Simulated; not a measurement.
# NH4 (doublet): correlated methods under varied settings at distance N1–H4 along a hydrogen transfer = 1.126 Å, part 2 of 2

Gaussian basis; the settings change from run to run. The steps go on from the part before.

**7. BCCD on ROHF/def2-SVP**

in.yaml

```yaml
crystal:
  periodic: [false, false, false]
  atoms:
    - {symbol: N, position_ang: [-0.142735, -0.031601, -0.049186]}
    - {symbol: H, position_ang: [-0.440015, 0.936233, -0.049186]}
    - {symbol: H, position_ang: [-0.440014, -0.433900, 0.831073]}
    - {symbol: H, position_ang: [0.983265, -0.031600, -0.049187]}
    - {symbol: H, position_ang: [1.880265, -0.031600, -0.049187]}
basis:
  gaussian: {orbitals: def2-SVP}
magnetization: {spin_polarized: false, initial_magnetization: 1}
correlation: {method: bccd, electrons: outside_noble_gas}
output: {forces: true}
```

Run with:

```console
dft run in.yaml --threads 1 --pin off --events-out ev --progress --plain --max-ram 2393MiB
```

Output:

```text
Functional definition: HF
  name "HF"
  cite "Fock, Z. Phys. 61, 126 (1930) doi:10.1007/BF01340294"
  parent pbe
  exchange = exact_x
  correlation = 0
352 factors; integrals over basis functions are off by at most 1.4e-3 eV
mean field evaluation 1: about -1538.5826 eV, gradient 2.3e1 eV
mean field evaluation 2: about -1538.5826 eV, gradient 2.3e1 eV
mean field evaluation 4: about -1539.9757 eV, gradient 2.4e0 eV
mean field evaluation 8: about -1540.0267 eV, gradient 1.9e-1 eV
mean field evaluation 16: about -1540.0070 eV, gradient 6.8e-1 eV
mean field evaluation 32: about -1537.1125 eV, gradient 1.1e1 eV
mean field -1540.02740802 eV, -56.5949633767 hartree, gradient 3.2e-6 eV, S^2 0.750000; 1 other end points of the search recorded, 0 dependent functions left out
1 core orbitals not correlated: weight in the atoms' cores, before any rotation towards them, 1.000 or more for the frozen orbitals, at most 0.000 for the correlated occupied ones
reference -1540.02740802 eV, -56.5949633767 hartree; 5, 4 occupied and 28, 29 virtual orbitals, 352 factors
second order -5.46351182 eV of doubles, -0.12047842 eV of singles
cycle   1  -5.90136585 eV  change   -3.1e-1 eV  update   4.6e-2
cycle   2  -6.05260804 eV  change   -1.5e-1 eV  update   1.9e-2
cycle   3  -6.08079235 eV  change   -2.8e-2 eV  update   1.1e-2
cycle   4  -6.08376384 eV  change   -3.0e-3 eV  update   7.3e-3
cycle   5  -6.08119726 eV  change    2.6e-3 eV  update   3.8e-3
cycle   6  -6.08085554 eV  change    3.4e-4 eV  update   2.0e-3
cycle   7  -6.08042790 eV  change    4.3e-4 eV  update   8.2e-4
cycle   8  -6.08065143 eV  change   -2.2e-4 eV  update   3.7e-4
cycle   9  -6.08059113 eV  change    6.0e-5 eV  update   8.5e-5
cycle  10  -6.08062923 eV  change   -3.8e-5 eV  update   2.6e-5
cycle  11  -6.08063948 eV  change   -1.0e-5 eV  update   8.8e-6
cycle  12  -6.08063491 eV  change    4.6e-6 eV  update   3.0e-6
cycle  13  -6.08063424 eV  change    6.7e-7 eV  update   1.2e-6
the calculation of the forces begins
Total energy: -1546.10804226 eV, -56.8184225634 hartree
Atom 0 at    -0.142735    -0.031601    -0.049186 Å, force    -1.006910    -0.582518    -0.906694 eV/Å
Atom 1 at    -0.440015     0.936233    -0.049186 Å, force     0.141288     0.546833     0.184057 eV/Å
Atom 2 at    -0.440014    -0.433900     0.831073 Å, force     0.141288    -0.059899     0.573860 eV/Å
Atom 3 at     0.983265    -0.031600    -0.049187 Å, force    -1.650068    -0.034886    -0.054299 eV/Å
Atom 4 at     1.880265    -0.031600    -0.049187 Å, force     2.374401     0.130470     0.203076 eV/Å
Dipole moment:    -0.043696     0.178377     0.277646 e Å
```

It took 1.6 s on 1 thread of Arm Neoverse V1, shared host.

From the report: correlation -6.0806 eV; largest double amplitude 0.04.

**8. CCSDT on UHF/6-31G**

in.yaml: that of step 7 with these lines changed.

```diff
@@ -9,5 +9,5 @@
 basis:
-  gaussian: {orbitals: def2-SVP}
-magnetization: {spin_polarized: false, initial_magnetization: 1}
-correlation: {method: bccd, electrons: outside_noble_gas}
+  gaussian: {orbitals: 6-31G}
+magnetization: {spin_polarized: true, initial_magnetization: 1}
+correlation: {method: ccsdt, electrons: all}
 output: {forces: true}
```

The command is unchanged.

Output:

```text
Functional definition: HF
  name "HF"
  cite "Fock, Z. Phys. 61, 126 (1930) doi:10.1007/BF01340294"
  parent pbe
  exchange = exact_x
  correlation = 0
394 factors; integrals over basis functions are off by at most 4.9e-8 eV
mean field evaluation 1: about -1539.1333 eV, gradient 1.7e1 eV
mean field evaluation 2: about -1539.1323 eV, gradient 1.7e1 eV
mean field evaluation 4: about -1540.5759 eV, gradient 1.9e0 eV
mean field evaluation 8: about -1540.6199 eV, gradient 3.8e-2 eV
mean field evaluation 16: about -1540.5765 eV, gradient 1.9e0 eV
mean field evaluation 32: about -1540.6196 eV, gradient 2.7e-6 eV
mean field evaluation 64: about -1537.8440 eV, gradient 2.4e-4 eV
mean field -1540.61959004 eV, -56.6167256644 hartree, gradient 2.7e-6 eV, S^2 0.776078; 2 other end points of the search recorded, 0 dependent functions left out
determinant -1540.61959004 eV, -56.6167256644 hartree, with singles and doubles -1544.35101089 eV, -56.7538528516 hartree
determinant -1537.84396622 eV, -56.5147233705 hartree, with singles and doubles -1541.37465219 eV, -56.6444736867 hartree
reference -1540.61959004 eV, -56.6167256644 hartree; 6, 5 occupied and 11, 12 virtual orbitals, 394 factors
second order -3.27695267 eV of doubles, -0.00000000 eV of singles
cycle   1  -3.52694032 eV  change   -2.5e-1 eV  update   5.0e-2
cycle   2  -3.74052064 eV  change   -2.1e-1 eV  update   2.1e-2
cycle   3  -3.78742661 eV  change   -4.7e-2 eV  update   9.4e-3
cycle   4  -3.78615584 eV  change    1.3e-3 eV  update   4.0e-3
cycle   5  -3.78695950 eV  change   -8.0e-4 eV  update   2.4e-3
cycle   6  -3.78805044 eV  change   -1.1e-3 eV  update   1.6e-3
cycle   7  -3.78842234 eV  change   -3.7e-4 eV  update   7.7e-4
cycle   8  -3.78850290 eV  change   -8.1e-5 eV  update   2.7e-4
cycle   9  -3.78846110 eV  change    4.2e-5 eV  update   1.2e-4
cycle  10  -3.78844714 eV  change    1.4e-5 eV  update   5.6e-5
cycle  11  -3.78845941 eV  change   -1.2e-5 eV  update   2.5e-5
cycle  12  -3.78845809 eV  change    1.3e-6 eV  update   1.2e-5
cycle  13  -3.78845260 eV  change    5.5e-6 eV  update   5.6e-6
cycle  14  -3.78845015 eV  change    2.5e-6 eV  update   2.3e-6
cycle  15  -3.78844923 eV  change    9.2e-7 eV  update   9.4e-7
cycle  16  -3.78844882 eV  change    4.1e-7 eV  update   3.8e-7
the calculation of the forces begins
Total energy: -1544.40803886 eV, -56.7559485906 hartree
Atom 0 at    -0.142735    -0.031601    -0.049186 Å, force    -0.813941    -0.195212    -0.303849 eV/Å
Atom 1 at    -0.440015     0.936233    -0.049186 Å, force    -0.126651     0.836120    -0.224488 eV/Å
Atom 2 at    -0.440014    -0.433900     0.831073 Å, force    -0.126650    -0.551726     0.667151 eV/Å
Atom 3 at     0.983265    -0.031600    -0.049187 Å, force    -1.280323    -0.215536    -0.335482 eV/Å
Atom 4 at     1.880265    -0.031600    -0.049187 Å, force     2.347566     0.126354     0.196669 eV/Å
Dipole moment:    -0.002321     0.232674     0.362160 e Å
```

Wall time 4.4 s (1 thread of Arm Neoverse V1, shared host).

From the report: ⟨S²⟩ of the determinant 0.776 (pure doublet: 0.75); correlation -3.7884 eV; T1 0.012; largest double amplitude 0.05.

**9. CCSD(T)/6-31G**

in.yaml: that of step 8 with these lines changed.

```diff
@@ -10,4 +10,5 @@
   gaussian: {orbitals: 6-31G}
-magnetization: {spin_polarized: true, initial_magnetization: 1}
-correlation: {method: ccsdt, electrons: all}
-output: {forces: true}
+magnetization: {spin_polarized: false, initial_magnetization: 1}
+hamiltonian: {xc: {name: PBE0}}
+correlation: {method: ccsd_t, electrons: all}
+scf: {omitted_lower_state_checks: [cluster_reference]}
```

Launched as before.

Output:

```text
Functional definition: PBE0
  name "PBE0"
  cite "Adamo & Barone, J. Chem. Phys. 110, 6158 (1999) doi:10.1063/1.478522"
  cite "Perdew, Burke & Ernzerhof, Phys. Rev. Lett. 77, 3865 (1996) doi:10.1103/PhysRevLett.77.3865"
  parent pbe
  parameter a = 0.25
  parameter kappa = 0.804
  parameter beta = 0.06672455060314922
  exchange = (1 - a)*pbe_x(kappa = kappa, mu = beta*pi^2/3) + a*exact_x
  correlation = pbe_c(beta = beta)
these checks for a lower state are left out or cut short: cluster_reference
260 factors; integrals over basis functions are off by at most 5.9e-4 eV
mean field evaluation 1: about -1545.5469 eV, gradient 4.1e1 eV
mean field evaluation 2: about -1545.5398 eV, gradient 4.1e1 eV
mean field evaluation 4: about -1548.8718 eV, gradient 9.1e0 eV
mean field evaluation 8: about -1549.2436 eV, gradient 1.2e-1 eV
mean field evaluation 16: about -1549.2436 eV, gradient 6.1e-7 eV
mean field -1549.24360830 eV, -56.9336524900 hartree, gradient 7.2e-6 eV, S^2 0.750000; 1 other end points of the search recorded, 0 dependent functions left out
reference -1540.26885736 eV, -56.6038364762 hartree; 6, 5 occupied and 11, 12 virtual orbitals, 260 factors
second order -3.52825590 eV of doubles, -0.20791801 eV of singles
cycle   1  -3.89385591 eV  change   -1.6e-1 eV  update   4.4e-2
cycle   2  -4.03924761 eV  change   -1.5e-1 eV  update   1.7e-2
cycle   3  -4.07062836 eV  change   -3.1e-2 eV  update   6.3e-3
cycle   4  -4.07245944 eV  change   -1.8e-3 eV  update   3.2e-3
cycle   5  -4.07235799 eV  change    1.0e-4 eV  update   1.7e-3
cycle   6  -4.07256173 eV  change   -2.0e-4 eV  update   9.2e-4
cycle   7  -4.07253509 eV  change    2.7e-5 eV  update   3.5e-4
cycle   8  -4.07251527 eV  change    2.0e-5 eV  update   1.1e-4
cycle   9  -4.07252021 eV  change   -4.9e-6 eV  update   4.0e-5
cycle  10  -4.07252136 eV  change   -1.1e-6 eV  update   1.4e-5
cycle  11  -4.07251802 eV  change    3.3e-6 eV  update   5.3e-6
perturbative correction -0.05984197 eV, -0.0021991519 hartree
Total energy: -1544.40121735 eV, -56.7556979049 hartree
Checks for a lower state left out: cluster_reference
```

It took 0.78 s on 1 thread of Arm Neoverse V1, shared host.

From the report: correlation -4.1324 eV; T1 0.020; largest double amplitude 0.05. The orbitals are Kohn-Sham ones, so correlation energy and T1 don't compare with those on Hartree-Fock orbitals.

**10. The runs in one table**

Where basis and cores are those of an earlier FCI/6-31G run (-1544.3884 eV), and the state is the same kind, the miss against it is given.

| level | correlated | functions | energy (eV) | from FCI (meV) | time |
| --- | --- | --- | --- | --- | --- |
| CASSCF(3,3)/STO-3G |  | 9 | -1521.3575 |  | 0.09 s |
| CCSD(T) on ROHF/def2-SVPD | outside noble gas | 52 | -1546.8668 |  | 1.5 s |
| CCSD on UHF/def2-SVP | valence | 34 | -1546.1156 |  | 0.69 s |
| CCSDT on UHF/6-31G | outside noble gas | 17 | -1544.3798 | 8.6 | 1.1 s |
| CCSDT/def2-SVP (on PBE0 orbitals) | outside noble gas | 34 | -1546.2428 |  | 4.2 s |
| BCCD on ROHF/def2-SVP | outside noble gas | 34 | -1546.1080 |  | 1.6 s |
| CCSDT on UHF/6-31G | all | 17 | -1544.4080 |  | 4.4 s |
| CCSD(T)/6-31G (on PBE0 orbitals) | all | 17 | -1544.4012 |  | 0.78 s |

**11. What came out**

What follows sums up all 2 parts.

```
quantity                       value
    runs                           8
quickest  CASSCF(3,3)/STO-3G, 0.09 s
 slowest   CCSDT on UHF/6-31G, 4.4 s
```

**Reading.** Total energies in different bases, with other cores or another treatment of relativity can't be set against each other. CCSDT on UHF/6-31G took 49 times as long as CASSCF(3,3)/STO-3G; the jobs differ in more than the method.
